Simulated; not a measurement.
# SiH3O (doublet): inputs that go wrong at distance Si1–O2 = 4.466 Å

2 inputs are run for SiH3O (doublet) as typed; the log has to tell whether the result can be used and what must change.

Computed with an electronic-structure code, Gaussian basis. Level: the settings change from run to run.

26 further runs of the same task are left out: 1 for a mislabelled method, 1 for a known fault of the program, 20 that didn't finish, 4 set aside as unsound or not needed.

## 1. The geometry

The geometry derives from a PBE0/def2-TZVP stationary point (not a proven minimum). One bond is set to the value named and the two fragments are kept rigid.

5 atoms, charge 0, spin multiplicity 2.

Atoms are counted from 1 here; the program's logs count them from 0.

Bond lengths: Si1–H3 1.493 Å, Si1–H4 1.485 Å, Si1–H5 1.485 Å. Angles: H3–Si1–H4 110.4°, H3–Si1–H5 110.4°, H4–Si1–H5 110.2°.

## 2. Attempt 1

Input file in.yaml:

```yaml
crystal:
  periodic: [false, false, false]
  atoms:
    - {symbol: Si, position_ang: [0.019028, -0.000001, 1.486527]}
    - {symbol: O, position_ang: [-0.051081, 0.000004, -2.978923]}
    - {symbol: H, position_ang: [1.491237, -0.000115, 1.736933]}
    - {symbol: H, position_ang: [-0.605213, 1.217949, 2.063823]}
    - {symbol: H, position_ang: [-0.605401, -1.217855, 2.063823]}
basis:
  gaussian: {orbitals: cc-pVDZ}
magnetization: {spin_polarized: false, initial_magnetization: 1}
correlation: {method: sc_nevpt2, electrons: valence, active_space: {window: {electrons: 7, orbitals: 2}}}
```

The run is started by

```sh
$ dft run in.yaml --threads 1 --pin off --events-out ev --progress --plain --max-ram 2393MiB
```

Output:

```text
Functional definition: HF
  name "HF"
  cite "Fock, Z. Phys. 61, 126 (1930) doi:10.1007/BF01340294"
  parent pbe
  exchange = exact_x
  correlation = 0
439 factors; integrals over basis functions are off by at most 1.2e-3 eV
mean field evaluation 1: about -9934.2855 eV, gradient 3.0e1 eV
mean field evaluation 2: about -9934.2962 eV, gradient 3.0e1 eV
mean field evaluation 4: about -9939.5453 eV, gradient 1.2e1 eV
mean field evaluation 8: about -9940.0128 eV, gradient 2.0e-1 eV
mean field evaluation 16: about -9940.0180 eV, gradient 2.2e-3 eV
mean field evaluation 32: about -9940.0234 eV, gradient 6.6e-4 eV
mean field evaluation 64: about -9940.0234 eV, gradient 5.6e-4 eV
mean field evaluation 96: about -9940.0162 eV, gradient 2.1e0 eV
mean field evaluation 128: about -9940.0176 eV, gradient 1.5e-4 eV
mean field evaluation 160: about -9940.0180 eV, gradient 8.6e-3 eV
mean field evaluation 192: about -9937.9464 eV, gradient 5.4e-5 eV
mean field -9940.02337029 eV, -365.2891212682 hartree, gradient 2.8e-6 eV, S^2 0.750000; 11 other end points of the search recorded, 0 dependent functions left out
reference -9940.02337029 eV, -365.2891212682 hartree; 13, 12 occupied and 34, 35 virtual orbitals, 439 factors
Error: 7 electrons in 2 orbitals form no window around the highest filled level of the reference
```

It took 1.6 s on 1 thread of Arm Neoverse V1, shared host.

What is wrong: The run stopped with an error. The active window can't be built from these electrons and orbitals. Cure: choose counts that fit the spin, the electrons and the basis.

## 3. Attempt 2

Input file in.yaml:

```yaml
crystal:
  periodic: [false, false, false]
  atoms:
    - {symbol: Si, position_ang: [0.019028, -0.000001, 1.486527]}
    - {symbol: O, position_ang: [-0.051081, 0.000004, -2.978923]}
    - {symbol: H, position_ang: [1.491237, -0.000115, 1.736933]}
    - {symbol: H, position_ang: [-0.605213, 1.217949, 2.063823]}
    - {symbol: H, position_ang: [-0.605401, -1.217855, 2.063823]}
basis:
  gaussian: {orbitals: cc-pVDZ, point_charges: [{charge: -1.00, position_ang: [5.859, 0.721, 0.371]}]}
magnetization: {spin_polarized: false, initial_magnetization: 1}
correlation: {method: fic_mrcisd_q, electrons: outside_noble_gas}
scf: {lower_state_search: light}
output: {forces: true}
```

Same command.

Output:

```text
Error: this correlation method needs an active space: name one as the reference
```

Wall time 0.03 s (1 thread of Arm Neoverse V1, shared host).

**Diagnosis.** The run was refused. This method needs an active space and has none. Fix: add an active_space block.

## 4. How the runs ended

```tsv
attempt	level	ended	cause	time
1	NEVPT2(7,2)/cc-pVDZ	stopped by an error	the active window can't be built from these electrons and orbitals	1.6 s
2	'fic_mrcisd_q'/cc-pVDZ	refused	this method needs an active space and has none	0.03 s
```

1 stopped by an error, 1 refused.
